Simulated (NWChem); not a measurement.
# C6H6 (fulvene): PBE0/def2-SVP

Aim: energy and forces of C6H6 (fulvene). 

The calculation is run with NWChem 7.3.0.

**What was measured.**

From NIST CCCBDB, for the gas: dipole moment 0.42 D.

The results are compared with them further down.

## (1) The system as given

C6H6: 12 atoms, total charge 0, spin state singlet. As SMILES, `C=C1C=CC=C1`. The shape is that of a PBE0-D4/def2-TZVP optimisation.

Bond lengths: C1–C2 1.336 Å, C2–C3 1.465 Å, C3–C4 1.346 Å, C4–C5 1.466 Å, C2–C6 1.465 Å, C5–C6 1.346 Å, C1–H7 1.084 Å, C1–H8 1.084 Å, C3–H9 1.081 Å, C4–H10 1.082 Å, C5–H11 1.082 Å, C6–H12 1.081 Å. Some angles: C1–C2–C3 126.8°, C1–C2–C6 126.8°, C3–C2–C6 106.3°, C2–C3–C4 107.8°, C3–C4–C5 109.0°, C4–C5–C6 109.0°, C2–C6–C5 107.8°, C2–C1–H7 121.3°, C2–C1–H8 121.3°, C2–C3–H9 124.6°.

## (2) Energy and forces at PBE0/def2-SVP

File m1.nw:

```
start m1
title "C6H6"
memory 2200 mb

geometry units angstroms noautosym nocenter noautoz
   C    -0.818100   -1.597600    0.906600
   C    -0.269900   -0.537800    0.305500
   C     0.652900    0.430400    0.902600
   C     0.964800    1.337500   -0.041700
   C     0.261500    0.997400   -1.282700
   C    -0.471600   -0.113400   -1.081700
   H    -1.493400   -2.259800    0.376500
   H    -0.605400   -1.830200    1.944100
   H     1.002400    0.394600    1.924400
   H     1.624900    2.186300    0.076600
   H     0.333200    1.561600   -2.202900
   H    -1.104400   -0.624200   -1.793300
end

basis "ao basis" spherical bse
   * library def2-SVP
end

dft
   xc pbe0
   grid fine
   convergence energy 1e-08
   iterations 100
   mulliken
end

task dft gradient
```

On the command line:

```console
$ nwchem m1.nw > m1.out
```

Standard output:

```text
[...]
          Wavefunction type:  closed shell.
          No. of atoms     :    12
          No. of electrons :    42
[...]
          Charge           :     0
          Spin multiplicity:     1
[...]
          AO basis - number of functions:   114
[...]
              XC Information
              --------------
                         PBE0 Method XC Functional
                     Hartree-Fock (Exact) Exchange  0.250
          PerdewBurkeErnzerhof Exchange Functional  0.750
            Perdew 1991 LDA Correlation Functional  1.000 local
           PerdewBurkeErnz. Correlation Functional  1.000 non-local
[...]
 d= 0,ls=0.0,diis     1   -231.6968589489 -4.33D+02  6.40D-03  3.45D-01     3.0
[...]
 d= 0,ls=0.0,diis    10   -231.7425717603 -7.90D-09  4.95D-07  3.04D-09    24.6
         Total DFT energy =     -231.742571760267
      One electron energy =     -710.157574306743
           Coulomb energy =      311.192660372510
    Exchange-Corr. energy =      -34.441219307768
 Nuclear repulsion energy =      201.663561481734
[...]
      Total Density - Mulliken Population Analysis
     ---------------------------------------------
    Atom       Charge   Shell Charges
 -----------   ------   -------------------------------------------------------
    1 C    6     6.03   1.99  0.91  0.25  2.04  0.81  0.03
    2 C    6     6.08   1.99  0.93  0.17  2.08  0.86  0.05
    3 C    6     6.00   1.99  0.90  0.29  2.09  0.69  0.03
    4 C    6     6.02   1.99  0.91  0.29  2.07  0.73  0.04
    5 C    6     6.02   1.99  0.91  0.29  2.07  0.73  0.04
    6 C    6     6.00   1.99  0.90  0.29  2.09  0.69  0.03
    7 H    1     0.95   0.74  0.18  0.02
    8 H    1     0.95   0.74  0.18  0.02
    9 H    1     0.99   0.75  0.21  0.02
   10 H    1     0.98   0.75  0.21  0.02
[...]
  wavefunction    = closed shell
                         DFT ENERGY GRADIENTS
    atom               coordinates                        gradient
                 x          y          z           x          y          z
   1 C      -1.545985  -3.019026   1.713226    0.001603   0.003139  -0.001827
   2 C      -0.510037  -1.016295   0.577311   -0.002204  -0.004175   0.002312
   3 C       1.233802   0.813338   1.705667    0.001596   0.003133  -0.001897
   4 C       1.823208   2.527509  -0.078802    0.000361  -0.001802   0.004525
   5 C       0.494163   1.884813  -2.423952   -0.003122  -0.003509  -0.001542
   6 C      -0.891195  -0.214295  -2.044117    0.001788   0.003246  -0.001575
   7 H      -2.822117  -4.270403   0.711482    0.004146   0.004053   0.003241
   8 H      -1.144040  -3.458577   3.673816   -0.001290   0.001406  -0.006288
   9 H       1.894261   0.745686   3.636589   -0.002238   0.000171  -0.006411
  10 H       3.070616   4.131508   0.144753   -0.004126  -0.005296  -0.000750
  11 H       0.629657   2.950996  -4.162877   -0.000430  -0.003503   0.005741
[...]
```

Run time: 30 s. Hardware: 1 thread of Intel Xeon 6975P-C (Granite Rapids), shared host; peak memory 0.12 GiB.

## (3) Outcome

Level: PBE0/def2-SVP.

| quantity | value |
| --- | --- |
| total energy | -231.74257 Eh |
| dipole moment | 0.66 D |
| HOMO energy | -6.34 eV |
| LUMO energy | -1.82 eV |
| HOMO–LUMO gap | 4.51 eV |
| largest force on an atom | 0.349 eV/Å |

Mulliken charges run from -0.08 on C2 to +0.05 on H7. The largest force is 0.35 eV/Å: the shape isn't a stationary point for this species at this level. The measured dipole moment is 0.42 D (NIST CCCBDB); the computed value is 0.24 D (58 %) too high.
